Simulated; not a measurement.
# UHF/aug-cc-pVTZ run of OH (SMILES [OH])

What is the vertical electron affinity of OH at UHF/aug-cc-pVTZ? 

Program for the calculation: unnamed code.

28 further runs of the same task are left out: 28 set aside as unsound or not needed.

**Experimental background.**

The best established values for the free radical concern the A ²Σ⁺–X ²Π transition. Comb-referenced laser-induced fluorescence on a cold molecular beam puts the v = 0 origin of A at 971954529.2 MHz for ¹⁶OH and at 973940524.8 MHz for ¹⁶OD, the latter with errors of 0.021 and 0.062 MHz [1]. These are origins of an effective Hamiltonian written in N². The stretch is softer in A than in X, so zero-point energy lowers the origin by roughly 280 cm⁻¹ in OH and 200 cm⁻¹ in OD relative to the difference between the potential minima.

For OD, a fit to earlier term values gives 32528.873 cm⁻¹, counted from the lowest X level [2]. This is about 42 cm⁻¹ above the beam value because the zero of energy differs.

The rotational constants of A (v = 0) are 508601.5809 ± 0.0053 MHz for OH and 271124.841 ± 0.013 MHz for OD [1]. For X (v = 0), a global fit from earlier work gives 555661.4693 and 296158.6891 MHz [1], while another set based on earlier data has 18.5504 and 9.8831 cm⁻¹ [2]. The two OH values differ by about 0.016 cm⁻¹, probably through the form of the Hamiltonian. The spin-orbit constant of X in OH, also from earlier data, is −139.0746 cm⁻¹ [2].

Hyperfine constants of A (v = 0) come from fits that join the beam lines to earlier splittings. For the proton, b_F is 772.077 ± 0.026 MHz and c is 161.732 ± 0.068 MHz; for the deuteron they are 118.468 ± 0.020 and 24.863 ± 0.056 MHz, with eQq₀ = 0.277 ± 0.026 MHz [1]. The ratios of H to D, near 6.5, are those expected from the nuclear moments.

The D ²Σ⁻ state was measured by vacuum-ultraviolet Fourier-transform absorption in discharges through water vapour and helium. Counted from the lowest X level, its v = 0 and v = 1 origins are 81798.3457 ± 0.0084 and 84361.745 ± 0.033 cm⁻¹ in OH, and 81904.8700 ± 0.0092 and 83813.5024 ± 0.0059 cm⁻¹ in OD [2]. The vibrational intervals are thus 2563.40 and 1908.63 cm⁻¹. In OD, B is 8.22893 ± 0.00045 cm⁻¹ for v = 0 and 8.0568 ± 0.0059 cm⁻¹ for v = 1 [2].

Matrix values are less direct. The OH stretch lies at 3548.5 cm⁻¹ in irradiated, carbon-doped solid argon at 10 K [4]. A harmonic frequency for the free radical should be roughly 190 cm⁻¹ higher, mostly through anharmonicity, with some 20 cm⁻¹ due to the matrix. In solid neon at 7 K, OH from photolysed trace water shows sharp lines at 308 and 283 nm [3], which match the 0–0 and 1–0 bands of A–X.

The most doubtful value for structural comparison is B = 15.201 ± 0.014 cm⁻¹ for D (v = 0) in OH, a locally perturbed level fitted with higher-order terms [2]. It is about two per cent below what mass scaling from OD gives.

Sources

[1] "Precision spectra of $A\, ^2\Sigma^+,v'=0 \leftarrow X\, ^2\Pi_{3/2},v''=0,J''=3/2$ transitions in $^{16}$OH and $^{16}$OD" (2018, arXiv:1805.10194)
[2] "High-resolution one-photon absorption spectroscopy of the $D\,{}^2\Sigma^- \leftarrow X\,{}^2\Pi$ system of radical OH and OD" (2017, arXiv:1709.02509)
[3] "Can neutral and ionized PAHs be carriers of the UV extinction bump and the diffuse interstellar bands?" (2011, arXiv:1108.2972)
[4] "Laboratory experiments on the low temperature formation of carbonaceous grains in the ISM" (2017, arXiv:1710.08445)

The runs below aren't set against these values.

### Step 1. The molecule

The species is OH (2 atoms), meant as a doublet with charge 0. As SMILES, `[OH]`. The shape is that of a PBE0-D4/def2-TZVP optimisation.

Bond lengths: O1–H2 0.973 Å.

### Step 2. The energy at UHF/aug-cc-pVTZ

Input file input.yaml:

```yaml
crystal:
  periodic: [false, false, false]
  atoms:
    - symbol: O
      position_ang: [0.415880, -0.133150, 0.214550]
    - symbol: H
      position_ang: [-0.415880, 0.133150, -0.214550]
basis:
  gaussian:
    orbitals: aug-cc-pVTZ
magnetization:
  spin_polarized: true
  initial_magnetization: 1
hamiltonian:
  xc: hf
accuracy: high
output: {orbitals: {seedname: orbitals}}
```

Started as:

```sh
$ dft run input.yaml --threads 1 --pin off --max-ram 3480MiB --events-out events.jsonl --progress --plain --runs-dir runs
```

The log of the run:

```text
Warning: RAYON_NUM_THREADS=1 ignored (pool sized by the plan → 1); use --threads N
Functional definition: HF
  name "HF"
  exchange = exact_x
  correlation = 0
899 factors; integrals over basis functions are off by at most 3.0e-9 eV
mean field evaluation 1: about -2051.8097 eV, gradient 1.2e1 eV
mean field evaluation 2: about -2051.8097 eV, gradient 1.2e1 eV
mean field evaluation 4: about -2052.3159 eV, gradient 1.3e0 eV
mean field evaluation 8: about -2052.3240 eV, gradient 5.7e-4 eV
mean field evaluation 16: about -2052.2576 eV, gradient 4.2e0 eV
mean field -2052.32396208 eV, -75.4215144914 hartree, gradient 2.8e-8 eV, S^2 0.757130; 0 other end points of the search recorded, 0 dependent functions left out
reference -2052.32396208 eV, -75.4215144914 hartree; 5, 4 occupied and 64, 65 virtual orbitals, 899 factors
Total energy: -2052.32396208 eV, -75.4215144914 hartree
```

Wall time 0.46 s (1 thread of Arm Neoverse V2, shared host); peak memory 0.097 GiB.

### Step 3. The singlet anion, same level

Input file molecule.yaml:

```yaml
crystal:
  periodic: [false, false, false]
  atoms:
    - {symbol: O, position_ang: [0.415880, -0.133150, 0.214550]}
    - {symbol: H, position_ang: [-0.415880, 0.133150, -0.214550]}
basis:
  gaussian:
    orbitals: aug-cc-pVTZ
total_charge: -1
hamiltonian:
  xc: hf
accuracy: high
output: {orbitals: {seedname: orbitals}}
```

Started as:

```sh
$ dft run molecule.yaml --threads 1 --pin off --max-ram 3480MiB --events-out events.jsonl --progress --plain --runs-dir runs
```

The log of the run:

```text
Warning: RAYON_NUM_THREADS=1 ignored (pool sized by the plan → 1); use --threads N
[... 4 set-up lines as earlier in the session ...]
899 factors; integrals over basis functions are off by at most 3.0e-9 eV
mean field evaluation 1: about -2051.1628 eV, gradient 2.2e1 eV
mean field evaluation 2: about -2051.1628 eV, gradient 2.2e1 eV
mean field evaluation 4: about -2052.0508 eV, gradient 1.4e0 eV
mean field evaluation 8: about -2052.0580 eV, gradient 1.1e-4 eV
mean field -2052.05802026 eV, -75.4117413096 hartree, gradient 2.1e-8 eV, S^2 0.000000; 0 other end points of the search recorded, 0 dependent functions left out
reference -2052.05802026 eV, -75.4117413096 hartree; 5, 5 occupied and 64, 64 virtual orbitals, 899 factors
Total energy: -2052.05802026 eV, -75.4117413096 hartree
```

Wall time 0.38 s (1 thread of Arm Neoverse V2, shared host); peak memory 0.094 GiB.

### Step 4. Results

At UHF/aug-cc-pVTZ:

| quantity | value |
| --- | --- |
| doublet OH: total energy | -75.42151 Eh |
| doublet OH: HOMO energy (highest over α and β) | -13.97 eV |
| doublet OH: LUMO energy (lowest over α and β) | 0.81 eV |
| doublet OH: ⟨S²⟩ | 0.757 |
| singlet anion: total energy | -75.41174 Eh |
| singlet anion: HOMO energy | -2.97 eV |
| singlet anion: LUMO energy | 4.86 eV |
| singlet anion: HOMO–LUMO gap (to an unbound level, set by the basis) | 7.83 eV |
| vertical electron affinity (to the singlet anion) | -0.266 eV |

**Reading.** The anion lies 0.27 eV (25.7 kJ/mol) above the neutral: the electron isn't bound at this level, and such a value depends on the basis. Hartree–Fock misses the correlation that binds many anions.
